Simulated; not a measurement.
Chalcopyrite CuGaS2 was calculated with BLYP (plane waves, PAW).

Settings: plane-wave cutoff 520 eV, 10×10×10 k mesh, Fermi–Dirac smearing 0.01 eV, no spin polarisation, scalar-relativistic PAW data made under PBE.

Response to compression and expansion (c/a stays at 1.978):

Shape and atoms are relaxed at each volume.

| V (Å³/atom) | P (GPa) | direct gap at Γ (eV) |
|---|---|---|
| 19.567 | 2.81 | 0.550 |
| 19.974 | 1.33 | 0.452 |
| 20.382 | 0.01 | 0.361 |
| 20.790 | -1.16 | 0.275 |
| 21.197 | -2.20 | 0.194 |

A straight line through the gaps at Γ against ln V gives a volume deformation potential dE_g(Γ)/d ln V of -4.4 eV: the gap at Γ widens under compression.

Measured, for comparison: band gap 2.5 eV (temperature not stated, not corrected to a static lattice, direct or pseudo-direct at Γ; as tabulated in Ghosh et al. (2024), arXiv:2401.16805).

Spin–orbit coupling is not included.

The program is a first-principles code.
